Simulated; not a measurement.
**AlHO (singlet): one geometry, many settings at distance Al1–O2 = 2.625 Å**

Aim: run AlHO (singlet) at one geometry under a spread of methods and options, and see what each costs and gives.

Method: the settings change from run to run; program: unnamed code, Gaussian basis.

41 further runs of the same task are left out: 24 for a known fault of the program, 12 that didn't finish, 5 set aside as unsound or not needed.

### Step 1. What is computed

The geometry derives from a PBE0/def2-TZVP stationary point (not a proven minimum). One bond is set to the value named and the two fragments are kept rigid.

3 atoms, charge 0, spin multiplicity 1.

Atoms are counted from 1 here; the program's logs count them from 0.

Bond lengths: O2–H3 0.950 Å.

### Step 2. MP2 on RHF/def2-mTZVP

The input, in.yaml:

```yaml
crystal:
  periodic: [false, false, false]
  atoms:
    - {symbol: Al, position_ang: [0.000000, 0.000000, 2.066679]}
    - {symbol: O, position_ang: [0.000000, 0.000000, -0.558321]}
    - {symbol: H, position_ang: [0.000000, 0.000000, -1.508357]}
basis:
  gaussian: {orbitals: def2-mTZVP}
magnetization: {spin_polarized: false}
hamiltonian: {pseudopotentials: {relativity: scalar}}
correlation: {method: mp2, electrons: outside_noble_gas}
accuracy: high
```

Run with:

```sh
$ dft run in.yaml --threads 1 --pin off --events-out ev --progress --plain --max-ram 2393MiB
```

Output:

```text
Functional definition: HF
  name "HF"
  cite "Fock, Z. Phys. 61, 126 (1930) doi:10.1007/BF01340294"
  parent pbe
  exchange = exact_x
  correlation = 0
806 factors; integrals over basis functions are off by at most 3.7e-9 eV
mean field evaluation 1: about -8641.8948 eV, gradient 4.8e1 eV
mean field evaluation 2: about -8641.8950 eV, gradient 4.8e1 eV
mean field evaluation 4: about -8646.4703 eV, gradient 4.3e0 eV
mean field evaluation 8: about -8646.5465 eV, gradient 4.9e-3 eV
mean field -8646.54649061 eV, -317.7547226901 hartree, gradient 2.1e-8 eV, S^2 0.000000; 0 other end points of the search recorded, 0 dependent functions left out
6 core orbitals not correlated: weight in the atoms' cores, before any rotation towards them, 1.000 or more for the frozen orbitals, at most 0.000 for the correlated occupied ones
reference -8646.54649061 eV, -317.7547226901 hartree; 5, 5 occupied and 38, 38 virtual orbitals, 806 factors
second order -7.07911848 eV of doubles, -0.00000000 eV of singles
Total energy: -8653.62560909 eV, -318.0148754958 hartree
Relativity: scalar
```

Run time: 0.45 s. Hardware: 1 thread of Arm Neoverse V1, shared host.

### Step 3. BCCD on UHF/6-31++G**

The input, in.yaml:

```yaml
crystal:
  periodic: [false, false, false]
  atoms:
    - {symbol: Al, position_ang: [0.000000, 0.000000, 2.066679]}
    - {symbol: O, position_ang: [0.000000, 0.000000, -0.558321]}
    - {symbol: H, position_ang: [0.000000, 0.000000, -1.508357]}
basis:
  gaussian: {orbitals: "6-31++G**", point_charges: [{charge: 0.50, position_ang: [4.045, 0.309, -0.108]}]}
magnetization: {spin_polarized: true, initial_magnetization: 0}
correlation: {method: bccd, electrons: valence}
scf: {lower_state_search: off}
```

Launched as before.

Output, cut to the lines that bear on the results:

```text
Functional definition: HF
  name "HF"
  cite "Fock, Z. Phys. 61, 126 (1930) doi:10.1007/BF01340294"
  parent pbe
[...]
403 factors; integrals over basis functions are off by at most 1.3e-3 eV
[...]
mean field -8633.80284432 eV, -317.2864023271 hartree, gradient 3.0e-6 eV, S^2 0.000000; 0 other end points of the search recorded, 0 dependent functions left out
6 core orbitals not correlated: weight in the atoms' cores, before any rotation towards them, 1.000 or more for the frozen orbitals, at most 0.000 for the correlated occupied ones
reference -8633.80284432 eV, -317.2864023271 hartree; 5, 5 occupied and 37, 37 virtual orbitals, 403 factors
second order -6.77106800 eV of doubles, -0.00000000 eV of singles
cycle   1  -6.64423467 eV  change    1.3e-1 eV  update   1.3e-1
[...]
cycle  14  -7.04726519 eV  change    8.1e-6 eV  update   7.7e-6
Total energy: -8640.85010951 eV, -317.5453845461 hartree
Checks for a lower state left out: stability, starts, cluster_reference, orbital_swaps, neighbouring_geometries, increment
```

Wall time 1 s (1 thread of Arm Neoverse V1, shared host).

From the report: ⟨S²⟩ of the determinant 0.000 (pure singlet: 0.00); correlation -7.0473 eV; largest double amplitude 0.09.

### Step 4. HF/6-31G

The input, in.yaml:

```yaml
crystal:
  periodic: [false, false, false]
  atoms:
    - {symbol: Al, position_ang: [0.000000, 0.000000, 2.066679]}
    - {symbol: O, position_ang: [0.000000, 0.000000, -0.558321]}
    - {symbol: H, position_ang: [0.000000, 0.000000, -1.508357]}
basis:
  gaussian: {orbitals: 6-31G}
magnetization: {spin_polarized: true, initial_magnetization: 0}
hamiltonian: {xc: hf}
output: {forces: true, orbitals: {seedname: orbitals}}
```

Launched as before.

Output, cut to the lines that bear on the results:

```text
Functional definition: HF
  name "HF"
  cite "Fock, Z. Phys. 61, 126 (1930) doi:10.1007/BF01340294"
  parent pbe
[...]
245 factors; integrals over basis functions are off by at most 4.0e-4 eV
[...]
mean field -8632.33561363 eV, -317.2324825937 hartree, gradient 1.5e-5 eV, S^2 0.000000; 3 other end points of the search recorded, 0 dependent functions left out
[...]
reference -8632.33561363 eV, -317.2324825937 hartree; 11, 11 occupied and 13, 13 virtual orbitals, 245 factors
Total energy: -8632.33561363 eV, -317.2324825937 hartree
Atom 0 at     0.000000     0.000000     2.066679 Å, force     0.000000     0.000000    -3.634481 eV/Å
Atom 1 at     0.000000     0.000000    -0.558321 Å, force     0.000000     0.000000     3.717047 eV/Å
Atom 2 at     0.000000     0.000000    -1.508357 Å, force    -0.000000    -0.000000    -0.082566 eV/Å
Dipole moment:    -0.000000    -0.000000     1.136634 e Å
```

Wall time 0.3 s (1 thread of Arm Neoverse V1, shared host).

From the report: ⟨S²⟩ of the determinant 0.000 (pure singlet: 0.00).

### Step 5. MP2 on UHF/6-31G

in.yaml: that of step 4 with these lines changed.

```diff
@@ -9,3 +9,2 @@
 magnetization: {spin_polarized: true, initial_magnetization: 0}
-hamiltonian: {xc: hf}
-output: {forces: true, orbitals: {seedname: orbitals}}
+correlation: {method: mp2, electrons: valence}
```

Same command.

Output, cut to the lines that bear on the results:

```text
Functional definition: HF
  name "HF"
  cite "Fock, Z. Phys. 61, 126 (1930) doi:10.1007/BF01340294"
  parent pbe
[...]
245 factors; integrals over basis functions are off by at most 4.0e-4 eV
[...]
mean field -8632.33561363 eV, -317.2324825937 hartree, gradient 8.1e-6 eV, S^2 0.000000; 14 other end points of the search recorded, 0 dependent functions left out
6 core orbitals not correlated: weight in the atoms' cores, before any rotation towards them, 1.000 or more for the frozen orbitals, at most 0.000 for the correlated occupied ones
reference -8632.33561363 eV, -317.2324825937 hartree; 5, 5 occupied and 13, 13 virtual orbitals, 245 factors
second order -4.39542031 eV of doubles, -0.00000000 eV of singles
Total energy: -8636.73103394 eV, -317.3940113106 hartree
```

Wall time 0.48 s (1 thread of Arm Neoverse V1, shared host).

From the report: ⟨S²⟩ of the determinant 0.000 (pure singlet: 0.00).

### Step 6. CCSDT(Q)/6-31G

in.yaml: that of step 5 with these lines changed.

```diff
@@ -8,3 +8,5 @@
   gaussian: {orbitals: 6-31G}
-magnetization: {spin_polarized: true, initial_magnetization: 0}
-correlation: {method: mp2, electrons: valence}
+magnetization: {spin_polarized: false}
+hamiltonian: {xc: {name: PBE}}
+correlation: {method: ccsdt_q, electrons: valence}
+output: {forces: true}
```

The command is unchanged.

Output, cut to the lines that bear on the results:

```text
Functional definition: PBE
  name "PBE"
  cite "Perdew, Burke & Ernzerhof, Phys. Rev. Lett. 77, 3865 (1996) doi:10.1103/PhysRevLett.77.3865"
  parent pbe
[...]
431 factors; integrals over basis functions are off by at most 4.5e-8 eV
[...]
mean field -8651.13704568 eV, -317.9234224776 hartree, gradient 2.4e-6 eV, S^2 0.000000; 0 other end points of the search recorded, 0 dependent functions left out
6 core orbitals not correlated: weight in the atoms' cores, before any rotation towards them, 1.000 or more for the frozen orbitals, at most 0.000 for the correlated occupied ones
reference -8631.24935736 eV, -317.1925634119 hartree; 5, 5 occupied and 13, 13 virtual orbitals, 431 factors
second order -5.83395731 eV of doubles, -0.92174452 eV of singles
cycle   1  -4.21817412 eV  change     2.4e0 eV  update   4.1e-1
[...]
cycle  19  -5.93876025 eV  change   -2.1e-7 eV  update   9.8e-7
perturbative correction -0.12132976 eV, -0.0044587864 hartree
[...]
Total energy: -8637.30944737 eV, -317.4152676121 hartree
Atom 0 at     0.000000     0.000000     2.066679 Å, force    -0.000000    -0.000000    -3.193259 eV/Å
Atom 1 at     0.000000     0.000000    -0.558321 Å, force    -0.000000    -0.000000     4.749179 eV/Å
Atom 2 at     0.000000     0.000000    -1.508357 Å, force    -0.000000    -0.000000    -1.555920 eV/Å
Dipole moment:     0.000000     0.000000     0.671133 e Å
```

Run time: 5.5 s. Hardware: 1 thread of Arm Neoverse V1, shared host.

From the report: correlation -6.0601 eV; T1 0.030; largest double amplitude 0.10. The orbitals are Kohn-Sham ones, so correlation energy and T1 don't compare with those on Hartree-Fock orbitals.

### Step 7. CCSDT(Q)/B on UHF/6-31G

in.yaml: that of step 6 with these lines changed.

```diff
@@ -8,5 +8,5 @@
   gaussian: {orbitals: 6-31G}
-magnetization: {spin_polarized: false}
-hamiltonian: {xc: {name: PBE}}
-correlation: {method: ccsdt_q, electrons: valence}
+magnetization: {spin_polarized: true, initial_magnetization: 0}
+correlation: {method: ccsdt_q_b, electrons: outside_noble_gas}
+accuracy: high
 output: {forces: true}
```

The command is unchanged.

Output, cut to the lines that bear on the results:

```text
Functional definition: HF
  name "HF"
  cite "Fock, Z. Phys. 61, 126 (1930) doi:10.1007/BF01340294"
  parent pbe
[...]
445 factors; integrals over basis functions are off by at most 6.3e-9 eV
[...]
mean field -8632.33564134 eV, -317.2324836121 hartree, gradient 1.3e-8 eV, S^2 0.000000; 16 other end points of the search recorded, 0 dependent functions left out
determinant -8632.33564134 eV, -317.2324836121 hartree, with singles and doubles -8637.14233199 eV, -317.4091262353 hartree
determinant -8632.20185793 eV, -317.2275671623 hartree, with singles and doubles -8637.27023138 eV, -317.4138264513 hartree
determinant -8632.03619339 eV, -317.2214791029 hartree, with singles and doubles -8637.14380435 eV, -317.4091803434 hartree
determinant -8631.91992017 eV, -317.2172061406 hartree, with singles and doubles -8635.37548068 eV, -317.3441956474 hartree
[...]
6 core orbitals not correlated: weight in the atoms' cores, before any rotation towards them, 1.000 or more for the frozen orbitals, at most 0.000 for the correlated occupied ones
reference -8632.33564134 eV, -317.2324836121 hartree; 5, 5 occupied and 13, 13 virtual orbitals, 445 factors
second order -4.39552195 eV of doubles, -0.00000000 eV of singles
cycle   1  -4.35846725 eV  change    3.7e-2 eV  update   1.8e-1
[...]
cycle  34  -4.97874178 eV  change   2.8e-10 eV  update  6.8e-10
perturbative correction -0.04809049 eV, -0.0017672929 hartree
[...]
Total energy: -8637.36247362 eV, -317.4172162908 hartree
Atom 0 at     0.000000     0.000000     2.066679 Å, force    -0.000000     0.000000    -3.121780 eV/Å
Atom 1 at     0.000000     0.000000    -0.558321 Å, force     0.000000    -0.000000     4.713607 eV/Å
Atom 2 at     0.000000     0.000000    -1.508357 Å, force    -0.000000     0.000000    -1.591827 eV/Å
Dipole moment:    -0.000000     0.000000     0.618068 e Å
```

It took 21 s on 1 thread of Arm Neoverse V1, shared host; peak memory 0.27 GiB.

From the report: ⟨S²⟩ of the determinant 0.000 (pure singlet: 0.00); correlation -5.0268 eV; T1 0.064; largest double amplitude 0.08.

### Step 8. The runs in one table

Where basis and cores are those of an earlier FCI/6-31G run (-8637.3488 eV), and the state is the same kind, the miss against it is given.

```tsv
level	correlated	functions	energy (eV)	from FCI (meV)	time
MP2 on RHF/def2-mTZVP (relativity set)	outside noble gas	49	-8653.6256		0.45 s
BCCD on UHF/6-31++G** (beside a point charge)	valence	48	-8640.8501		1 s
HF/6-31G		24	-8632.3356	5013.2	0.3 s
MP2 on UHF/6-31G	valence	24	-8636.7310	617.8	0.48 s
CCSDT(Q)/6-31G (on PBE orbitals)	valence	24	-8637.3094	39.4	5.5 s
CCSDT(Q)/B on UHF/6-31G	outside noble gas	24	-8637.3625	-13.6	21 s
```

### Step 9. Summary of results

| quantity | value |
| --- | --- |
| runs | 6 |
| quickest | HF/6-31G, 0.3 s |
| slowest | CCSDT(Q)/B on UHF/6-31G, 21 s |

What this shows: Total energies in different bases, with other cores or another treatment of relativity can't be set against each other. CCSDT(Q)/B on UHF/6-31G took 70 times as long as HF/6-31G; the jobs differ in more than the method. Among the correlated runs with a miss given, it spans -14 to +618 meV. Hartree-Fock, CASSCF and CASCI lack dynamic correlation by design. Cores frozen from Kohn-Sham orbitals shift the total energy.
